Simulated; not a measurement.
**AlClH₃N (built from SMILES [NH2][AlH][Cl]): one structure at several levels**

How do the functionals fare away from a minimum? The structure is a displaced guess of a reacting structure.

Method: single points in def2-TZVPP; program: unnamed code, Gaussian basis.

Correlated methods freeze the cores. B3LYP uses VWN-RPA correlation.

## 1. The system as given

6 atoms, charge 0, spin multiplicity 1.

Atoms are counted from 1 here; the program's logs count them from 0.

Bond lengths: Al1–N2 2.179 Å, Al1–H3 1.911 Å, Al1–Cl4 2.066 Å, N2–H3 1.206 Å, N2–H5 0.975 Å, N2–H6 1.033 Å. Angles: N2–Al1–H3 33.5°, N2–Al1–Cl4 102.2°, H3–Al1–Cl4 108.0°, Al1–N2–H3 61.0°, Al1–N2–H5 132.4°, Al1–N2–H6 121.5°, H3–N2–H5 108.7°, H3–N2–H6 112.3°, H5–N2–H6 105.7°, Al1–H3–N2 85.5°.

As a file:

```
Al   -0.96880   -1.03350   -0.59290
N     0.58120    0.00150    0.53570
H     0.77910   -0.26150   -0.62440
Cl   -2.33900    0.47400   -0.93680
H     1.33610   -0.32000    1.06270
H     0.53660    1.01940    0.70470
```

## 2. CCSD(T)/def2-TZVPP

The input, run/in.yaml:

```yaml
crystal:
  periodic: [false, false, false]
  atoms:
    - {symbol: Al, position_ang: [-0.968800, -1.033500, -0.592900]}
    - {symbol: N, position_ang: [0.581200, 0.001500, 0.535700]}
    - {symbol: H, position_ang: [0.779100, -0.261500, -0.624400]}
    - {symbol: Cl, position_ang: [-2.339000, 0.474000, -0.936800]}
    - {symbol: H, position_ang: [1.336100, -0.320000, 1.062700]}
    - {symbol: H, position_ang: [0.536600, 1.019400, 0.704700]}
basis:
  gaussian: {orbitals: def2-TZVPP}
correlation: {method: ccsd_t}
output: {forces: true}
```

The command line of these runs was not kept.

The program printed:

```text
Functional definition: HF
  name "HF"
  cite "Fock, Z. Phys. 61, 126 (1930) doi:10.1007/BF01340294"
  parent pbe
  exchange = exact_x
  correlation = 0
926 factors; integrals over basis functions are off by at most 1.2e-3 eV
mean field evaluation 1: about -20614.7487 eV, gradient 3.1e1 eV
mean field evaluation 2: about -20614.8516 eV, gradient 3.1e1 eV
mean field evaluation 4: about -20617.2640 eV, gradient 2.8e0 eV
mean field evaluation 8: about -20617.3241 eV, gradient 3.4e-1 eV
mean field evaluation 16: about -20617.3257 eV, gradient 2.0e-6 eV
mean field evaluation 32: about -20610.7199 eV, gradient 2.2e1 eV
mean field -20617.32565286 eV, -757.6727428173 hartree, gradient 2.0e-6 eV, S^2 0.000000; 1 other end points of the search recorded, 0 dependent functions left out; unrestricted orbitals would lower it
11 core orbitals not correlated: weight in the atoms' cores, before any rotation towards them, 1.000 or more for the frozen orbitals, at most 0.000 for the correlated occupied ones
reference -20617.32565286 eV, -757.6727428173 hartree; 9, 9 occupied and 137, 137 virtual orbitals, 926 factors
second order -13.44338757 eV of doubles, -0.00000000 eV of singles
cycle   1  -13.98784674 eV  change   -5.4e-1 eV  update   8.5e-2
cycle   2  -14.35623371 eV  change   -3.7e-1 eV  update   3.0e-2
cycle   3  -14.41993578 eV  change   -6.4e-2 eV  update   1.6e-2
cycle   4  -14.40677913 eV  change    1.3e-2 eV  update   5.1e-3
cycle   5  -14.40610606 eV  change    6.7e-4 eV  update   2.8e-3
cycle   6  -14.40639850 eV  change   -2.9e-4 eV  update   1.2e-3
cycle   7  -14.40615975 eV  change    2.4e-4 eV  update   5.0e-4
cycle   8  -14.40627264 eV  change   -1.1e-4 eV  update   2.2e-4
cycle   9  -14.40632012 eV  change   -4.7e-5 eV  update   7.4e-5
cycle  10  -14.40627655 eV  change    4.4e-5 eV  update   3.0e-5
cycle  11  -14.40629935 eV  change   -2.3e-5 eV  update   1.2e-5
cycle  12  -14.40630324 eV  change   -3.9e-6 eV  update   3.9e-6
perturbative correction -0.60268189 eV, -0.0221481509 hartree
the calculation of the forces begins
Total energy: -20632.33463799 eV, -758.2243128473 hartree
Atom 0 at    -0.968800    -1.033500    -0.592900 Å, force     0.222071    -1.963973     0.282353 eV/Å
Atom 1 at     0.581200     0.001500     0.535700 Å, force    -1.576564     0.904647    -3.993123 eV/Å
Atom 2 at     0.779100    -0.261500    -0.624400 Å, force     0.725085     1.380476     3.485159 eV/Å
Atom 3 at    -2.339000     0.474000    -0.936800 Å, force    -0.870757     1.316787    -0.043192 eV/Å
Atom 4 at     1.336100    -0.320000     1.062700 Å, force     1.582803    -1.213363     0.805951 eV/Å
Atom 5 at     0.536600     1.019400     0.704700 Å, force    -0.082637    -0.424573    -0.537148 eV/Å
Dipole moment:     0.752039     0.307681     0.465270 e Å
```

Wall time 57 s (4 threads, shared host); peak memory 1.9 GiB.

## 3. PBE0-D4/def2-TZVPP

Changes to run/in.yaml since step 2:

```diff
@@ -11,3 +11,3 @@
   gaussian: {orbitals: def2-TZVPP}
-correlation: {method: ccsd_t}
-output: {forces: true}
+hamiltonian: {xc: pbe0, dispersion: d4}
+output: {forces: true, orbitals: {seedname: orbitals}}
```

The program printed:

```text
Functional definition: PBE0
  name "PBE0"
  cite "Adamo & Barone, J. Chem. Phys. 110, 6158 (1999) doi:10.1063/1.478522"
  cite "Perdew, Burke & Ernzerhof, Phys. Rev. Lett. 77, 3865 (1996) doi:10.1103/PhysRevLett.77.3865"
[... 1 set-up line as earlier in the session ...]
  parameter a = 0.25
  parameter kappa = 0.804
  parameter beta = 0.06672455060314922
  exchange = (1 - a)*pbe_x(kappa = kappa, mu = beta*pi^2/3) + a*exact_x
  correlation = pbe_c(beta = beta)
957 factors; their error is unknown
mean field evaluation 1: about -20645.4439 eV, gradient 5.5e1 eV
mean field evaluation 2: about -20635.7359 eV, gradient 8.1e1 eV
mean field evaluation 4: about -20651.3508 eV, gradient 4.1e0 eV
mean field evaluation 8: about -20651.3846 eV, gradient 4.1e-2 eV
mean field evaluation 16: about -20651.4274 eV, gradient 1.8e-4 eV
mean field -20651.42741153 eV, -758.9259593334 hartree, gradient 2.8e-5 eV, S^2 0.000000; 0 other end points of the search recorded, 0 dependent functions left out
the calculation of the forces begins
reference -20651.42743729 eV, -758.9259602800 hartree; 20, 20 occupied and 137, 137 virtual orbitals, 957 factors
Total energy: -20651.51849141 eV, -758.9293064573 hartree
Atom 0 at    -0.968800    -1.033500    -0.592900 Å, force     0.243394    -1.861690     0.246519 eV/Å
Atom 1 at     0.581200     0.001500     0.535700 Å, force    -1.485850     0.995558    -3.970921 eV/Å
Atom 2 at     0.779100    -0.261500    -0.624400 Å, force     0.627064     1.281069     3.428988 eV/Å
Atom 3 at    -2.339000     0.474000    -0.936800 Å, force    -0.830451     1.253300    -0.026990 eV/Å
Atom 4 at     1.336100    -0.320000     1.062700 Å, force     1.545895    -1.202908     0.822436 eV/Å
Atom 5 at     0.536600     1.019400     0.704700 Å, force    -0.100051    -0.465329    -0.500033 eV/Å
Dipole moment:     0.734520     0.291478     0.457921 e Å
```

Run time: 1.6 s. Hardware: 4 threads, shared host; peak memory 0.29 GiB.

## 4. wB97M-V/def2-TZVPP

Changes to run/in.yaml since step 3:

```diff
@@ -11,3 +11,3 @@
   gaussian: {orbitals: def2-TZVPP}
-hamiltonian: {xc: pbe0, dispersion: d4}
-output: {forces: true, orbitals: {seedname: orbitals}}
+hamiltonian: {xc: {name: wB97M-V}}
+output: {forces: true}
```

The log in run was not kept; the run's report gives a total energy of -20658.714100 eV.

It took 4.6 s on 4 threads, shared host; peak memory 0.38 GiB.

## 5. r2SCAN-D4/def2-TZVPP

Changes to run/in.yaml since step 4:

```diff
@@ -11,3 +11,3 @@
   gaussian: {orbitals: def2-TZVPP}
-hamiltonian: {xc: {name: wB97M-V}}
+hamiltonian: {xc: r2scan, dispersion: d4}
 output: {forces: true}
```

The log in run was not kept; the run's report gives a total energy of -20657.985282 eV.

Wall time 2.3 s (4 threads, shared host); peak memory 0.18 GiB.

## 6. PBE-D4/def2-TZVPP

Changes to run/in.yaml since step 5:

```diff
@@ -11,3 +11,3 @@
   gaussian: {orbitals: def2-TZVPP}
-hamiltonian: {xc: r2scan, dispersion: d4}
+hamiltonian: {xc: pbe, dispersion: d4}
 output: {forces: true}
```

The program printed:

```text
Functional definition: PBE
  name "PBE"
[... 4 set-up lines as earlier in the session ...]
  exchange = pbe_x(kappa = kappa, mu = beta*pi^2/3)
[... 1 set-up line as earlier in the session ...]
895 factors; their error is unknown
mean field evaluation 1: about -20640.4944 eV, gradient 6.9e1 eV
mean field evaluation 2: about -20596.0872 eV, gradient 1.3e2 eV
mean field evaluation 4: about -20649.0773 eV, gradient 1.6e1 eV
mean field evaluation 8: about -20649.8516 eV, gradient 1.6e-1 eV
mean field evaluation 16: about -20649.8358 eV, gradient 5.6e-3 eV
mean field -20649.83582206 eV, -758.8674694992 hartree, gradient 5.2e-5 eV, S^2 0.000000; 0 other end points of the search recorded, 0 dependent functions left out
the calculation of the forces begins
reference -20649.83585645 eV, -758.8674707629 hartree; 20, 20 occupied and 137, 137 virtual orbitals, 895 factors
Total energy: -20649.94380260 eV, -758.8714377108 hartree
Atom 0 at    -0.968800    -1.033500    -0.592900 Å, force     0.378787    -1.944371     0.226829 eV/Å
Atom 1 at     0.581200     0.001500     0.535700 Å, force    -1.743440     0.849171    -3.647188 eV/Å
Atom 2 at     0.779100    -0.261500    -0.624400 Å, force     0.612807     1.090752     2.860864 eV/Å
Atom 3 at    -2.339000     0.474000    -0.936800 Å, force    -0.979908     1.361844    -0.081392 eV/Å
Atom 4 at     1.336100    -0.320000     1.062700 Å, force     1.843774    -1.296228     1.042598 eV/Å
Atom 5 at     0.536600     1.019400     0.704700 Å, force    -0.112019    -0.061168    -0.401710 eV/Å
Dipole moment:     0.694675     0.266163     0.439029 e Å
```

Wall time 1.2 s (4 threads, shared host); peak memory 0.16 GiB.

## 7. CAM-B3LYP-D4/def2-TZVPP

Changes to run/in.yaml since step 6:

```diff
@@ -11,3 +11,3 @@
   gaussian: {orbitals: def2-TZVPP}
-hamiltonian: {xc: pbe, dispersion: d4}
+hamiltonian: {xc: {name: CAM-B3LYP}, dispersion: d4}
 output: {forces: true}
```

The log in run was not kept; the run's report gives a total energy of -20660.313716 eV.

Run time: 1.8 s. Hardware: 4 threads, shared host; peak memory 0.33 GiB.

## 8. B3LYP-D4/def2-TZVPP

Changes to run/in.yaml since step 7:

```diff
@@ -11,3 +11,3 @@
   gaussian: {orbitals: def2-TZVPP}
-hamiltonian: {xc: {name: CAM-B3LYP}, dispersion: d4}
+hamiltonian: {xc: {name: B3LYP}, dispersion: d4}
 output: {forces: true}
```

The program printed:

```text
Functional definition: B3LYP
  name "B3LYP"
  cite "Stephens, Devlin, Chabalowski & Frisch, J. Phys. Chem. 98, 11623 (1994) doi:10.1021/j100096a001"
  cite "Becke, Phys. Rev. A 38, 3098 (1988) doi:10.1103/PhysRevA.38.3098"
  cite "Lee, Yang & Parr, Phys. Rev. B 37, 785 (1988) doi:10.1103/PhysRevB.37.785"
  cite "Vosko, Wilk & Nusair, Can. J. Phys. 58, 1200 (1980) doi:10.1139/p80-159"
  parameter a0 = 0.2
  parameter ax = 0.72
  parameter ac = 0.81
  exchange = (1 - a0 - ax)*slater_x + ax*b88_x + a0*exact_x
  correlation = (1 - ac)*vwn_rpa_c + ac*lyp_c
938 factors; their error is unknown
mean field evaluation 1: about -20654.3574 eV, gradient 6.1e1 eV
mean field evaluation 2: about -20638.6796 eV, gradient 9.6e1 eV
mean field evaluation 4: about -20661.4679 eV, gradient 6.0e0 eV
mean field evaluation 8: about -20661.5745 eV, gradient 2.5e-1 eV
mean field evaluation 16: about -20661.5745 eV, gradient 2.7e-5 eV
mean field -20661.57453470 eV, -759.2988592321 hartree, gradient 2.7e-5 eV, S^2 0.000000; 0 other end points of the search recorded, 0 dependent functions left out
the calculation of the forces begins
reference -20661.57475857 eV, -759.2988674592 hartree; 20, 20 occupied and 137, 137 virtual orbitals, 938 factors
Total energy: -20661.75179337 eV, -759.3053733680 hartree
Atom 0 at    -0.968800    -1.033500    -0.592900 Å, force     0.244052    -2.028051     0.218778 eV/Å
Atom 1 at     0.581200     0.001500     0.535700 Å, force    -1.416998     0.991162    -3.840502 eV/Å
Atom 2 at     0.779100    -0.261500    -0.624400 Å, force     0.658408     1.267083     3.321906 eV/Å
Atom 3 at    -2.339000     0.474000    -0.936800 Å, force    -0.945462     1.364052    -0.062716 eV/Å
Atom 4 at     1.336100    -0.320000     1.062700 Å, force     1.560075    -1.198184     0.841663 eV/Å
Atom 5 at     0.536600     1.019400     0.704700 Å, force    -0.100075    -0.396063    -0.479129 eV/Å
Dipole moment:     0.731019     0.259239     0.443497 e Å
```

Wall time 1.5 s (4 threads, shared host); peak memory 0.29 GiB.

## 9. Side by side

| method | RMS force component (eV/Å) | RMS error against CCSD(T) (eV/Å) | angle to CCSD(T) forces (°) | dipole (D) |
| --- | --- | --- | --- | --- |
| CCSD(T) | 1.588 | reference | reference | 4.50 |
| PBE0-D4 | 1.556 | 0.059 | 1.8 | 4.39 |
| wB97M-V | 1.604 | 0.070 | 2.5 | 4.43 |
| r2SCAN-D4 | 1.465 | 0.166 | 4.2 | 4.36 |
| PBE-D4 | 1.490 | 0.231 | 7.8 | 4.15 |
| CAM-B3LYP-D4 | 1.595 | 0.081 | 2.9 | 4.46 |
| B3LYP-D4 | 1.541 | 0.083 | 2.5 | 4.29 |

Energy less the free neutral atoms in their ground states at the same level (atoms from separate runs):

| method | rung | energy less atoms (kcal/mol) | from CCSD(T) (kcal/mol) |
| --- | --- | --- | --- |
| PBE-D4 | GGA | -410.6 | -22.8 |
| r2SCAN-D4 | meta-GGA | -400.7 | -12.9 |
| PBE0-D4 | hybrid | -399.1 | -11.3 |
| B3LYP-D4 | hybrid | -401.8 | -14.0 |
| CAM-B3LYP-D4 | range-separated hybrid | -401.2 | -13.4 |
| wB97M-V | range-separated hybrid | -405.5 | -17.7 |
| Hartree-Fock | wavefunction | -263.1 | +124.7 |
| MP2 | wavefunction | -391.8 | -4.0 |
| CCSD | wavefunction | -379.7 | +8.1 |
| CCSD(T) | wavefunction | -387.8 | 0 |

What each level took, beside its miss in the forces (shared host):

| method | time | RMS force error (eV/Å) |
| --- | --- | --- |
| CCSD(T) | 57 s | 0 |
| PBE0-D4 | 1.6 s | 0.059 |
| wB97M-V | 4.6 s | 0.070 |
| r2SCAN-D4 | 2.3 s | 0.166 |
| PBE-D4 | 1.2 s | 0.231 |
| CAM-B3LYP-D4 | 1.8 s | 0.081 |
| B3LYP-D4 | 1.5 s | 0.083 |

## 10. Results

| quantity | value |
| --- | --- |
| energy less free atoms, CCSD(T)/def2-TZVPP | -387.8 kcal/mol |
| RMS force component | 1.465 to 1.604 eV/Å over the methods |
| RMS force error | PBE0-D4 0.059, wB97M-V 0.070, r2SCAN-D4 0.166, PBE-D4 0.231, CAM-B3LYP-D4 0.081, B3LYP-D4 0.083 eV/Å |
| HOMO and LUMO, PBE0-D4 | -5.45 and -1.48 eV |
| T1 diagnostic | 0.014 |

Against CCSD(T) the functionals' energies less atoms differ by -22.8 to -11.3 kcal/mol, PBE-D4 by -22.8 kcal/mol. CCSD(T) in triple zeta still lacks some correlation energy of the bonds, so part of these gaps is its own basis error and they don't rank the functionals. For forces PBE0-D4 does best and PBE-D4 worst. Frozen-core CCSD(T) forces in triple zeta carry basis errors of their own, and this is one geometry, so small gaps rank nothing. The restricted Hartree–Fock reference is unstable towards an unrestricted one at one or more of these structures.
